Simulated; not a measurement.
### Question
ZrB₂ in space group P6/mmm (No. 191; Zr on 1a, B on 2d) is relaxed with plane-wave PAW LDA. What lattice parameters of the conventional cell result?

### Answer
a = 3.133 Å, c = 3.489 Å.

### Question
Is it a metal or does it have a gap at this level?

### Answer
No gap at this level.

Measured, for comparison: a (Å) 3.170 [room temperature; as given in Yanhui Zhang, Alessandro Lunghi, Stefano Sanvito, Acta Materialia (2020), arXiv:1911.03307] against 3.133; c (Å) 3.532 [room temperature; as given in Yanhui Zhang, Alessandro Lunghi, Stefano Sanvito, Acta Materialia (2020), arXiv:1911.03307] against 3.489. The calculation is for a static lattice.

Symmetry was held in the LDA relaxation. The run is not spin-polarised. Spin–orbit coupling is left out wherever it is not named.

Potentials: the earlier of the program's two PAW sets. The files were generated under PBE; for other functionals the program regenerates the frozen cores, and for LDA and PBEsol the local potential too.
